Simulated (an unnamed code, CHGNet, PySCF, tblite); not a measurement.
## Cohesive energy of diamond-structure Si: levels of theory against measurement

Reference value: 4.68 ± 0.08 eV/atom (measured, from 0 K enthalpies of formation; zero-point vibration energy (9/8 kB θD) added; as tabulated in Csonka et al. (2009), arXiv:0903.4037).

```
level (code)          value (eV/atom)  cell (Å³/atom)  error (eV/atom)
--------------------  ---------------  --------------  ---------------
IPEA1-xTB (tblite)               7.47           20.75            +2.79
CHGNet-r²SCAN                    4.59           20.14            -0.09
LDA (unnamed code)                     5.29           19.70            +0.61
PBE (PySCF)               4.49 ± 0.07           20.59            -0.19
PBEsol (unnamed code)                  4.94           20.05            +0.26
r²SCAN (unnamed code)                  4.67           20.17            -0.01
HSE06 (unnamed code)                   4.58           20.12            -0.10
PBE0 (PySCF)              4.51 ± 0.07           20.14            -0.17
Hartree–Fock (PySCF)       3.11 ± 0.1           20.87            -1.57
MP2 (PySCF)                5.17 ± 0.1           19.72            +0.49
```

Leaving aside IPEA1-xTB (doubt noted below), CHGNet-r²SCAN (doubt noted below): Once the reference is moved by up to 0.08 eV/atom (a margin picked here for doubts on the reference and the settings) and values within 0.03 eV/atom count as equal, the nearest can be r²SCAN (-0.01 eV/atom) or HSE06 (-0.10 eV/atom). Farthest off among them: Hartree–Fock (-1.57 eV/atom).

Published values of wave-function and many-body methods: 4.15 eV/atom (published CCSD value, static lattice, TZVP, extrapolated in k, at the 300 K lattice constant; McClain et al. (2017), arXiv:1701.04832).

Free atoms are spin-polarised, in the lowest state found; at levels without +SOC their spin–orbit coupling is left out.  A ± on a computed value is a rough bar: the spread of its extrapolation, a floor set from checks against published values, or a statistical error. IPEA1-xTB: the free atoms are run in the same model without spin. IPEA1-xTB: this parameter set was refitted to ionisation energies, not structures. IPEA1-xTB: the run uses a supercell at the zone centre in place of a k mesh. CHGNet-r²SCAN: free atoms can lie outside what these potentials were trained on. Each level is taken at its own relaxed cell. Cutoffs and k meshes differ between the levels. The unnamed code's density-functional and Hartree–Fock values are scalar-relativistic unless marked +SOC, with PAW data made under PBE.

Machine-learned potentials (CHGNet-r²SCAN) are trained on DFT data: a solid inside that data is no test of them.

Differences are worked out from the printed values.

The unnamed code is a first-principles code.
